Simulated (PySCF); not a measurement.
**N2 (nitrogen) at BLYP/def2-TZVPPD**

What is the energy change on altering one bond length of N2 (nitrogen) at BLYP/def2-TZVPPD? Input form: a Python script.

The results are computed with PySCF 2.14.0.

3 further runs of the same task are left out: 3 set aside as unsound or not needed. Runs told in other sessions of the task aren't counted.

## (1) The system as given

The species is N2 (2 atoms), meant as a singlet with charge 0. SMILES: `N#N`. Geometry: relaxed at PBE0-D4/def2-TZVP.

Bond lengths: N1–N2 1.090 Å.

## (2) The energy at BLYP/def2-TZVPPD

Input file start.xyz:

```xyz
2
N2
N      0.465500    -0.150300     0.239800
N     -0.465500     0.150300    -0.239800
```

Input file calc.py:

```python
# N#N
from pyscf import gto, dft

mol = gto.Mole()
mol.atom = 'start.xyz'
mol.basis = 'def2-tzvppd'
mol.spin = 0
mol.verbose = 4
mol.max_memory = 1860
mol.build()

mf = dft.RKS(mol)
mf.xc = 'blyp'
mf.conv_tol = 1e-10
mf.grids.level = 5
mf.kernel()
if not mf.converged:
    mf = mf.newton().run(mf.mo_coeff, mf.mo_occ)

energy = mf.e_tot
print('E = %.10f Eh' % energy)
```

Run with:

```console
$ OMP_NUM_THREADS=1 python calc.py
```

Standard output:

```text
PySCF version 2.14.0

[INPUT] num. atoms = 2
[INPUT] num. electrons = 14
[INPUT] charge = 0
[INPUT] spin (= nelec alpha-beta = 2S) = 0
[INPUT] symmetry False subgroup None
[INPUT] Mole.unit = angstrom
[INPUT] Symbol           X                Y                Z      unit          X                Y                Z       unit  Magmom
[INPUT]  1 N      0.465500000000  -0.150300000000   0.239800000000 AA    0.879667510985  -0.284025836522   0.453156324671 Bohr   0.0
[INPUT]  2 N     -0.465500000000   0.150300000000  -0.239800000000 AA   -0.879667510985   0.284025836522  -0.453156324671 Bohr   0.0

nuclear repulsion = 23.7983417806894
number of shells = 26
number of NR pGTOs = 104
number of NR cGTOs = 74
basis = def2-tzvppd
ecp = {}

******** <class 'pyscf.dft.rks.RKS'> ********
method = RKS
initial guess = minao
damping factor = 0
level_shift factor = 0
DIIS = <class 'pyscf.scf.diis.CDIIS'>
diis_start_cycle = 1
diis_space = 8
diis_damp = 0
SCF conv_tol = 1e-10
SCF conv_tol_grad = None
SCF max_cycles = 50
direct_scf = True
direct_scf_tol = 1e-13
XC library pyscf.dft.libxc version 7.0.0
    S. Lehtola, C. Steigemann, M. J.T. Oliveira, and M. A.L. Marques.,  SoftwareX 7, 1–5 (2018)
XC functionals = blyp
    A. D. Becke.,  Phys. Rev. A 38, 3098 (1988)
    C. Lee, W. Yang, and R. G. Parr.,  Phys. Rev. B 37, 785 (1988)
    B. Miehlich, A. Savin, H. Stoll, and H. Preuss.,  Chem. Phys. Lett. 157, 200 (1989)
radial grids:
    Treutler-Ahlrichs [JCP 102, 346 (1995); DOI:10.1063/1.469408] (M4) radial grids

becke partition: Becke, JCP 88, 2547 (1988); DOI:10.1063/1.454033
pruning grids: <function nwchem_prune>
grids dens level: 5
symmetrized grids: False
atomic radii adjust function: <function treutler_atomic_radii_adjust>
small_rho_cutoff = 0
Set gradient conv threshold to 1e-05
Initial guess from minao.
tot grids = 84232
init E= -109.732102199442
  HOMO = -0.381151290754451  LUMO = -0.0541836902965564  gap/eV = 8.89724
cycle= 1 E= -109.560172217863  delta_E= 0.172  |g|= 0.0933  |ddm|= 1.38
  HOMO = -0.371233824480612  LUMO = -0.0620806168488044  gap/eV = 8.41249
cycle= 2 E= -109.561311938472  delta_E= -0.00114  |g|= 0.0243  |ddm|= 0.145
  HOMO = -0.379726086184633  LUMO = -0.0677538996556354  gap/eV = 8.48920
cycle= 3 E= -109.561395115019  delta_E= -8.32e-05  |g|= 0.0134  |ddm|= 0.0343
  HOMO = -0.376560480381407  LUMO = -0.0647835623100296  gap/eV = 8.48388
cycle= 4 E= -109.561433761698  delta_E= -3.86e-05  |g|= 0.000711  |ddm|= 0.009
  HOMO = -0.376572008160878  LUMO = -0.0648400967235341  gap/eV = 8.48266
cycle= 5 E= -109.561433855327  delta_E= -9.36e-08  |g|= 3.85e-05  |ddm|= 0.000572
  HOMO = -0.37658277485373  LUMO = -0.0648484340085429  gap/eV = 8.48272
cycle= 6 E= -109.561433855615  delta_E= -2.88e-10  |g|= 3.2e-06  |ddm|= 3.6e-05
  HOMO = -0.376581751195353  LUMO = -0.0648474347233586  gap/eV = 8.48272
cycle= 7 E= -109.561433855617  delta_E= -2.27e-12  |g|= 1.14e-07  |ddm|= 2.58e-06
  HOMO = -0.376581812042254  LUMO = -0.0648474915849644  gap/eV = 8.48272
Extra cycle  E= -109.561433855617  delta_E= 3.98e-13  |g|= 1.09e-07  |ddm|= 1.61e-07
converged SCF energy = -109.561433855617
E = -109.5614338556 Eh
```

It took 3.6 s on 1 thread of Arm Neoverse V1, shared host; peak memory 0.33 GiB.

## (3) The distorted shape

Input file start.xyz:

```xyz
2
N2
N      1.210296    -0.390779     0.623478
N     -0.465500     0.150300    -0.239800
```

Input file run.py:

```python
from pyscf import gto, dft

mol = gto.Mole()
mol.atom = 'start.xyz'
mol.max_memory = 1860
mol.spin = 0
mol.basis = 'def2-tzvppd'
mol.verbose = 4
mol.build()

mf = dft.RKS(mol)
mf.xc = 'blyp'
mf.grids.level = 5
mf.conv_tol = 1e-10
mf.kernel()
if not mf.converged:
    mf = mf.newton().run(mf.mo_coeff, mf.mo_occ)

e_final = mf.e_tot
print('Final energy', e_final)
```

Run with:

```console
$ OMP_NUM_THREADS=1 python run.py
```

Standard output:

```text
PySCF version 2.14.0

[INPUT] num. atoms = 2
[INPUT] num. electrons = 14
[INPUT] charge = 0
[INPUT] spin (= nelec alpha-beta = 2S) = 0
[INPUT] symmetry False subgroup None
[INPUT] Mole.unit = angstrom
[INPUT] Symbol           X                Y                Z      unit          X                Y                Z       unit  Magmom
[INPUT]  1 N      1.210296000000  -0.390779000000   0.623478000000 AA    2.287127969657  -0.738465285231   1.178202664692 Bohr   0.0
[INPUT]  2 N     -0.465500000000   0.150300000000  -0.239800000000 AA   -0.879667510985   0.284025836522  -0.453156324671 Bohr   0.0

nuclear repulsion = 13.2213318255726
number of shells = 26
number of NR pGTOs = 104
number of NR cGTOs = 74
basis = def2-tzvppd
ecp = {}

******** <class 'pyscf.dft.rks.RKS'> ********
method = RKS
initial guess = minao
damping factor = 0
level_shift factor = 0
DIIS = <class 'pyscf.scf.diis.CDIIS'>
diis_start_cycle = 1
diis_space = 8
diis_damp = 0
SCF conv_tol = 1e-10
SCF conv_tol_grad = None
SCF max_cycles = 50
direct_scf = True
direct_scf_tol = 1e-13
XC library pyscf.dft.libxc version 7.0.0
    S. Lehtola, C. Steigemann, M. J.T. Oliveira, and M. A.L. Marques.,  SoftwareX 7, 1–5 (2018)
XC functionals = blyp
    A. D. Becke.,  Phys. Rev. A 38, 3098 (1988)
    C. Lee, W. Yang, and R. G. Parr.,  Phys. Rev. B 37, 785 (1988)
    B. Miehlich, A. Savin, H. Stoll, and H. Preuss.,  Chem. Phys. Lett. 157, 200 (1989)
radial grids:
    Treutler-Ahlrichs [JCP 102, 346 (1995); DOI:10.1063/1.469408] (M4) radial grids

becke partition: Becke, JCP 88, 2547 (1988); DOI:10.1063/1.454033
pruning grids: <function nwchem_prune>
grids dens level: 5
symmetrized grids: False
atomic radii adjust function: <function treutler_atomic_radii_adjust>
small_rho_cutoff = 0
Set gradient conv threshold to 1e-05
[... 1 set-up line as earlier in the session ...]
tot grids = 84232
init E= -108.983004787533
  HOMO = -0.230317665977284  LUMO = -0.168150572128777  gap/eV = 1.69165
cycle= 1 E= -109.162066945946  delta_E= -0.179  |g|= 0.344  |ddm|= 1.17
  HOMO = -0.364153009118953  LUMO = -0.312443379283219  gap/eV = 1.40709
cycle= 2 E= -109.165263708963  delta_E= -0.0032  |g|= 0.33  |ddm|= 0.465
  HOMO = -0.295860874236366  LUMO = -0.23950976983098  gap/eV = 1.53339
cycle= 3 E= -109.190546374016  delta_E= -0.0253  |g|= 0.00532  |ddm|= 0.222
  HOMO = -0.294301682769131  LUMO = -0.237758503605716  gap/eV = 1.53862
cycle= 4 E= -109.190553716055  delta_E= -7.34e-06  |g|= 0.002  |ddm|= 0.00548
  HOMO = -0.294241144175227  LUMO = -0.237744503775535  gap/eV = 1.53735
cycle= 5 E= -109.190554744178  delta_E= -1.03e-06  |g|= 0.000218  |ddm|= 0.00125
  HOMO = -0.294295574183875  LUMO = -0.237799108540976  gap/eV = 1.53735
cycle= 6 E= -109.190554757335  delta_E= -1.32e-08  |g|= 7.31e-06  |ddm|= 0.000158
  HOMO = -0.294297000572782  LUMO = -0.237800705254901  gap/eV = 1.53734
cycle= 7 E= -109.190554757223  delta_E= 1.12e-10  |g|= 2.6e-05  |ddm|= 9.63e-06
  HOMO = -0.294297004332295  LUMO = -0.237800709165022  gap/eV = 1.53734
cycle= 8 E= -109.190554757347  delta_E= -1.23e-10  |g|= 1.21e-06  |ddm|= 8.43e-06
  HOMO = -0.294297053427059  LUMO = -0.237800756011998  gap/eV = 1.53734
cycle= 9 E= -109.190554757346  delta_E= 5.26e-13  |g|= 6.52e-09  |ddm|= 3.93e-07
  HOMO = -0.294297049856706  LUMO = -0.237800752425507  gap/eV = 1.53734
Extra cycle  E= -109.190554757346  delta_E= -2.42e-13  |g|= 7e-09  |ddm|= 1.01e-08
converged SCF energy = -109.190554757346
Final energy -109.19055475734649
```

Run time: 4.5 s. Hardware: 1 thread of Arm Neoverse V1, shared host; peak memory 0.33 GiB.

## (4) Summary of results

Level: BLYP/def2-TZVPPD.

| quantity | value |
| --- | --- |
| first shape: total energy | -109.56143 Eh |
| first shape: dipole moment | 0.00 D |
| first shape: HOMO energy | -10.25 eV |
| first shape: LUMO energy | -1.76 eV |
| first shape: HOMO–LUMO gap | 8.48 eV |
| distorted shape: total energy | -109.19055 Eh |
| distorted shape: dipole moment | 0.00 D |
| distorted shape: HOMO energy | -8.01 eV |
| distorted shape: LUMO energy | -6.47 eV |
| distorted shape: HOMO–LUMO gap | 1.54 eV |
| energy change with the N1–N2 bond stretched from 1.090 to 1.961 Å | 10.092 eV |

**Reading.** With the N1–N2 bond stretched from 1.090 to 1.961 Å the energy rises by 10.09 eV (233 kcal/mol). The first shape isn't relaxed at this level, so the change isn't measured from a minimum. A restricted reference can't describe the breaking bond well at this length.
